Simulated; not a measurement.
# Al2H2 (singlet): from Hartree-Fock to the top rungs at distance Al1–Al2 = 4.925 Å, cc-pVDZ

How much of the correlation energy of Al2H2 (singlet) does each wave-function method recover here?

Computed with an electronic-structure code, Gaussian basis. Level: cc-pVDZ, core rule «outside noble gas», up to 10 orbitals frozen.

Plan: UHF; CCSD(T) on RHF; CCSD(T) on UHF; BCCD(T) on RHF; CISD; CCSDT(Q) on RHF; CCSDT(Q) on UHF; CCSDTQ on RHF; CASSCF and MRCISD+Q, 2 electrons in 2 orbitals; CASSCF and NEVPT2, 2 electrons in 2 orbitals; CASSCF and MRCISD+Q, 8 electrons in 10 orbitals; CASSCF and NEVPT2, 8 electrons in 10 orbitals.

2 further runs of the same task are left out: 2 for a known fault of the program. Runs told in other sessions of the task aren't counted.

### 1 What is computed

The geometry derives from a PBE0/def2-TZVP stationary point (not a proven minimum). One bond is set to the value named and the two fragments are kept rigid.

4 atoms, charge 0, spin multiplicity 1.

Atoms are counted from 1 here; the program's logs count them from 0.

Bond lengths: Al1–H3 1.622 Å, Al2–H4 1.622 Å.

In the tables R marks a restricted determinant and U an unrestricted one; 'pair' is the active space of 2 electrons in 2 orbitals; 'valence' is the active space of 8 electrons in 10 orbitals; energies count from the table's Hartree-Fock row.

### 2 UHF

File in.yaml:

```yaml
crystal:
  periodic: [false, false, false]
  atoms:
    - {symbol: Al, position_ang: [0.000000, -0.286940, 2.445725]}
    - {symbol: Al, position_ang: [0.000000, 0.286940, -2.445725]}
    - {symbol: H, position_ang: [0.000000, 1.010462, 3.419852]}
    - {symbol: H, position_ang: [0.000000, -1.010462, -3.419852]}
basis:
  gaussian: {orbitals: cc-pVDZ}
magnetization: {spin_polarized: true, initial_magnetization: 0}
hamiltonian: {xc: hf}
output: {orbitals: {seedname: orbitals}}
```

Launch:

```console
> dft run in.yaml --threads 1 --pin off --events-out ev --progress --plain --max-ram 2816MiB --backend cpu
```

The program printed:

```text
Functional definition: HF
  name "HF"
  cite "Fock, Z. Phys. 61, 126 (1930) doi:10.1007/BF01340294"
  parent pbe
  exchange = exact_x
  correlation = 0
448 factors; integrals over basis functions are off by at most 1.2e-3 eV
mean field evaluation 1: about -13194.4699 eV, gradient 6.1e0 eV
mean field evaluation 2: about -13194.4713 eV, gradient 6.1e0 eV
mean field evaluation 4: about -13195.0268 eV, gradient 3.2e-1 eV
mean field evaluation 8: about -13195.0290 eV, gradient 1.5e-4 eV
mean field evaluation 16: about -13195.0348 eV, gradient 2.3e-1 eV
mean field evaluation 32: about -13195.0481 eV, gradient 5.3e-2 eV
mean field evaluation 64: about -13191.2557 eV, gradient 9.1e0 eV
mean field evaluation 96: about -13191.2557 eV, gradient 9.1e0 eV
mean field evaluation 128: about -13195.0372 eV, gradient 2.5e-2 eV
mean field evaluation 160: about -13195.0483 eV, gradient 3.1e-2 eV
mean field -13195.05042471 eV, -484.9091591816 hartree, gradient 7.0e-6 eV, S^2 0.293805; 6 other end points of the search recorded, 0 dependent functions left out
reference -13195.05042471 eV, -484.9091591816 hartree; 14, 14 occupied and 32, 32 virtual orbitals, 448 factors
Total energy: -13195.05042471 eV, -484.9091591816 hartree
```

Run time: 1.4 s. Hardware: 1 thread of AMD EPYC 7R13, shared host.

From the report: ⟨S²⟩ of the determinant 0.294 (pure singlet: 0.00).

The unrestricted solution breaks the spin symmetry, so the restricted determinant is unstable here.

### 3 CCSD(T) on RHF

in.yaml: that of step 2 with these lines changed.

```diff
@@ -9,4 +9,4 @@
   gaussian: {orbitals: cc-pVDZ}
-magnetization: {spin_polarized: true, initial_magnetization: 0}
-hamiltonian: {xc: hf}
-output: {orbitals: {seedname: orbitals}}
+magnetization: {spin_polarized: false}
+correlation: {method: ccsd_t, electrons: outside_noble_gas}
+output: {forces: true}
```

The command is unchanged.

The program printed, shortened:

```text
Functional definition: HF
  name "HF"
  cite "Fock, Z. Phys. 61, 126 (1930) doi:10.1007/BF01340294"
  parent pbe
[...]
448 factors; integrals over basis functions are off by at most 1.2e-3 eV
[...]
mean field -13195.02900635 eV, -484.9083720713 hartree, gradient 1.3e-6 eV, S^2 0.000000; 0 other end points of the search recorded, 0 dependent functions left out; unrestricted orbitals would lower it
10 core orbitals not correlated: weight in the atoms' cores, before any rotation towards them, 1.000 or more for the frozen orbitals, at most 0.000 for the correlated occupied ones
reference -13195.02900635 eV, -484.9083720713 hartree; 4, 4 occupied and 32, 32 virtual orbitals, 448 factors
second order -2.83333437 eV of doubles, -0.00000000 eV of singles
cycle   1  -3.59240174 eV  change   -7.6e-1 eV  update   9.3e-2
[...]
cycle  12  -4.01033361 eV  change   -2.6e-6 eV  update   3.1e-6
perturbative correction -0.05714479 eV, -0.0021000322 hartree
[...]
Total energy: -13199.09648475 eV, -485.0578491455 hartree
Atom 0 at     0.000000    -0.286940     2.445725 Å, force     0.000000    -0.326414    -0.273615 eV/Å
Atom 1 at     0.000000     0.286940    -2.445725 Å, force    -0.000000     0.326414     0.273615 eV/Å
Atom 2 at     0.000000     1.010462     3.419852 Å, force    -0.000000     0.328299     0.243357 eV/Å
Atom 3 at     0.000000    -1.010462    -3.419852 Å, force     0.000000    -0.328299    -0.243357 eV/Å
Dipole moment:     0.000000    -0.000000    -0.000000 e Å
```

It took 0.7 s on 1 thread of AMD EPYC 7R13, shared host.

From the report: correlation -4.0675 eV; T1 0.013; largest double amplitude 0.06.

### 4 CCSD(T) on UHF

in.yaml: that of step 3 with these lines changed.

```diff
@@ -9,3 +9,3 @@
   gaussian: {orbitals: cc-pVDZ}
-magnetization: {spin_polarized: false}
+magnetization: {spin_polarized: true, initial_magnetization: 0}
 correlation: {method: ccsd_t, electrons: outside_noble_gas}
```

Same command.

The program printed, shortened:

```text
Functional definition: HF
  name "HF"
  cite "Fock, Z. Phys. 61, 126 (1930) doi:10.1007/BF01340294"
  parent pbe
[...]
448 factors; integrals over basis functions are off by at most 1.2e-3 eV
[...]
mean field -13195.05042471 eV, -484.9091591816 hartree, gradient 1.1e-9 eV, S^2 0.293804; 12 other end points of the search recorded, 0 dependent functions left out
determinant -13195.05042471 eV, -484.9091591816 hartree, with singles and doubles -13199.03348551 eV, -485.0555339664 hartree
determinant -13195.04916322 eV, -484.9091128228 hartree, with singles and doubles -13199.03297976 eV, -485.0555153803 hartree
determinant -13191.81883152 eV, -484.7904003224 hartree, with singles and doubles -13196.43423618 eV, -484.9600133152 hartree
determinant -13195.05042471 eV, -484.9091591816 hartree, with singles and doubles -13199.03708571 eV, -485.0556662714 hartree
[...]
10 core orbitals not correlated: weight in the atoms' cores, before any rotation towards them, 1.000 or more for the frozen orbitals, at most 0.000 for the correlated occupied ones
reference -13195.04916322 eV, -484.9091128228 hartree; 4, 4 occupied and 32, 32 virtual orbitals, 448 factors
second order -2.64482169 eV of doubles, -0.00000000 eV of singles
cycle   1  -3.98745094 eV  change    4.7e-7 eV  update   2.2e-6
[...]
cycle   7  -3.98744961 eV  change   3.2e-10 eV  update   2.0e-9
perturbative correction -0.05864639 eV, -0.0021552153 hartree
[...]
Total energy: -13199.09525923 eV, -485.0578041084 hartree
Atom 0 at     0.000000    -0.286940     2.445725 Å, force     0.000000    -0.328168    -0.274387 eV/Å
Atom 1 at     0.000000     0.286940    -2.445725 Å, force    -0.000000     0.328168     0.274387 eV/Å
Atom 2 at     0.000000     1.010462     3.419852 Å, force    -0.000000     0.330107     0.245011 eV/Å
Atom 3 at     0.000000    -1.010462    -3.419852 Å, force     0.000000    -0.330107    -0.245011 eV/Å
Dipole moment:     0.000000    -0.000000    -0.000000 e Å
```

Run time: 7 s. Hardware: 1 thread of AMD EPYC 7R13, shared host.

From the report: ⟨S²⟩ of the determinant 0.288 (pure singlet: 0.00); correlation -4.0461 eV; T1 0.083; largest double amplitude 0.05.

### 5 BCCD(T) on RHF

in.yaml: that of step 4 with these lines changed.

```diff
@@ -9,4 +9,3 @@
   gaussian: {orbitals: cc-pVDZ}
-magnetization: {spin_polarized: true, initial_magnetization: 0}
-correlation: {method: ccsd_t, electrons: outside_noble_gas}
-output: {forces: true}
+magnetization: {spin_polarized: false}
+correlation: {method: bccd_t, electrons: outside_noble_gas}
```

Launched as before.

The program printed, shortened:

```text
Functional definition: HF
  name "HF"
  cite "Fock, Z. Phys. 61, 126 (1930) doi:10.1007/BF01340294"
  parent pbe
[...]
448 factors; integrals over basis functions are off by at most 1.2e-3 eV
[...]
mean field -13195.02900635 eV, -484.9083720713 hartree, gradient 1.3e-6 eV, S^2 0.000000; 0 other end points of the search recorded, 0 dependent functions left out; unrestricted orbitals would lower it
10 core orbitals not correlated: weight in the atoms' cores, before any rotation towards them, 1.000 or more for the frozen orbitals, at most 0.000 for the correlated occupied ones
reference -13195.02900635 eV, -484.9083720713 hartree; 4, 4 occupied and 32, 32 virtual orbitals, 448 factors
second order -2.83333437 eV of doubles, -0.00000000 eV of singles
cycle   1  -3.59867222 eV  change   -7.7e-1 eV  update   9.3e-2
[...]
cycle  11  -4.00878589 eV  change    4.3e-6 eV  update   6.0e-6
perturbative correction -0.05860394 eV, -0.0021536550 hartree
Total energy: -13199.09639617 eV, -485.0578458904 hartree
```

It took 0.49 s on 1 thread of AMD EPYC 7R13, shared host.

From the report: correlation -4.0674 eV; largest double amplitude 0.06.

### 6 CISD

in.yaml: that of step 5 with these lines changed.

```diff
@@ -9,3 +9,2 @@
   gaussian: {orbitals: cc-pVDZ}
-magnetization: {spin_polarized: false}
-correlation: {method: bccd_t, electrons: outside_noble_gas}
+correlation: {active_space: {ras: {orbitals: [4, 0, 32], electrons: 8, max_holes: 2, max_particles: 2}, fixed_orbitals: true}}
```

Launched as before.

The program printed:

```text
Functional definition: HF
  name "HF"
  cite "Fock, Z. Phys. 61, 126 (1930) doi:10.1007/BF01340294"
  parent pbe
  exchange = exact_x
  correlation = 0
448 factors; integrals over basis functions are off by at most 1.2e-3 eV
mean field evaluation 1: about -13194.4699 eV, gradient 8.7e0 eV
mean field evaluation 2: about -13194.4713 eV, gradient 8.7e0 eV
mean field evaluation 4: about -13195.0268 eV, gradient 4.6e-1 eV
mean field evaluation 8: about -13195.0290 eV, gradient 2.0e-4 eV
mean field -13195.02900635 eV, -484.9083720713 hartree, gradient 1.3e-6 eV, S^2 0.000000; 0 other end points of the search recorded, 0 dependent functions left out
reference -13195.02900635 eV, -484.9083720713 hartree; 14, 14 occupied and 32, 32 virtual orbitals, 448 factors
state -13198.67198547 eV, -485.0422490849 hartree
Total energy: -13198.67198547 eV, -485.0422490849 hartree
```

Run time: 0.61 s. Hardware: 1 thread of AMD EPYC 7R13, shared host.

From the report: 6,449 determinants.

### 7 CCSDT(Q) on RHF

in.yaml: that of step 6 with these lines changed.

```diff
@@ -9,2 +9,3 @@
   gaussian: {orbitals: cc-pVDZ}
-correlation: {active_space: {ras: {orbitals: [4, 0, 32], electrons: 8, max_holes: 2, max_particles: 2}, fixed_orbitals: true}}
+magnetization: {spin_polarized: false}
+correlation: {method: ccsdt_q, electrons: outside_noble_gas}
```

Launched as before.

The program printed, shortened:

```text
Functional definition: HF
  name "HF"
  cite "Fock, Z. Phys. 61, 126 (1930) doi:10.1007/BF01340294"
  parent pbe
[...]
835 factors; integrals over basis functions are off by at most 1.6e-7 eV
[...]
mean field -13195.02903553 eV, -484.9083731439 hartree, gradient 1.8e-6 eV, S^2 0.000000; 0 other end points of the search recorded, 0 dependent functions left out; unrestricted orbitals would lower it
10 core orbitals not correlated: weight in the atoms' cores, before any rotation towards them, 1.000 or more for the frozen orbitals, at most 0.000 for the correlated occupied ones
reference -13195.02903553 eV, -484.9083731439 hartree; 4, 4 occupied and 32, 32 virtual orbitals, 835 factors
second order -2.83340274 eV of doubles, -0.00000000 eV of singles
cycle   1  -3.59243688 eV  change   -7.6e-1 eV  update   9.5e-2
[...]
cycle  16  -4.08724326 eV  change    3.8e-7 eV  update   9.1e-7
perturbative correction -0.00208029 eV, -0.0000764491 hartree
Total energy: -13199.11835907 eV, -485.0586530122 hartree
```

It took 1.9 s on 1 thread of AMD EPYC 7R13, shared host.

From the report: correlation -4.0893 eV; T1 0.013; largest double amplitude 0.06.

### 8 CCSDT(Q) on UHF

in.yaml: that of step 7 with these lines changed.

```diff
@@ -9,3 +9,3 @@
   gaussian: {orbitals: cc-pVDZ}
-magnetization: {spin_polarized: false}
+magnetization: {spin_polarized: true, initial_magnetization: 0}
 correlation: {method: ccsdt_q, electrons: outside_noble_gas}
```

Same command.

The program printed, shortened:

```text
Functional definition: HF
  name "HF"
  cite "Fock, Z. Phys. 61, 126 (1930) doi:10.1007/BF01340294"
  parent pbe
[...]
835 factors; integrals over basis functions are off by at most 1.6e-7 eV
[...]
mean field -13195.05045694 eV, -484.9091603662 hartree, gradient 6.5e-10 eV, S^2 0.293823; 13 other end points of the search recorded, 0 dependent functions left out
determinant -13195.05045694 eV, -484.9091603662 hartree, with singles and doubles -13199.03354459 eV, -485.0555361374 hartree
determinant -13195.04919577 eV, -484.9091140191 hartree, with singles and doubles -13199.03304043 eV, -485.0555176097 hartree
determinant -13191.81885476 eV, -484.7904011765 hartree, with singles and doubles -13196.44505538 eV, -484.9604109137 hartree
determinant -13195.05045694 eV, -484.9091603662 hartree, with singles and doubles -13199.03713964 eV, -485.0556682529 hartree
determinant -13195.04919577 eV, -484.9091140191 hartree, with singles and doubles -13199.03666934 eV, -485.0556509697 hartree
10 core orbitals not correlated: weight in the atoms' cores, before any rotation towards them, 1.000 or more for the frozen orbitals, at most 0.000 for the correlated occupied ones
reference -13195.04919577 eV, -484.9091140191 hartree; 4, 4 occupied and 32, 32 virtual orbitals, 835 factors
second order -2.64486870 eV of doubles, -0.00000000 eV of singles
cycle   1  -3.37016212 eV  change   -7.3e-1 eV  update   1.0e-1
[...]
cycle  23  -4.06670052 eV  change   -2.8e-8 eV  update   3.7e-7
perturbative correction -0.00214933 eV, -0.0000789865 hartree
Total energy: -13199.11804563 eV, -485.0586414933 hartree
```

It took 17 s on 1 thread of AMD EPYC 7R13, shared host; peak memory 0.28 GiB.

From the report: ⟨S²⟩ of the determinant 0.288 (pure singlet: 0.00); correlation -4.0688 eV; T1 0.084; largest double amplitude 0.05.

[end of part 1 of 2]
